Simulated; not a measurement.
Question: V (bcc (W type), space group No. 229) is relaxed with LDA (plane waves, PAW). What lattice parameters of the conventional cell result?

Answer: a = 2.926 Å.

Measured, for comparison: a (Å) 3.021 [static lattice; 0 K; as given in Daniel Mejia-Rodriguez, S. B. Trickey, Physical review. B. (2018), arXiv:1807.09216] against 2.926. The calculation is for a static lattice.

Space group Im-3m (bcc (W type)). The cell was relaxed with LDA under the symmetry of its start. The run is not spin-polarised.

Potentials: the earlier of the program's two PAW sets. The files were generated under PBE; for other functionals the program regenerates the frozen cores, and for LDA and PBEsol the local potential too.
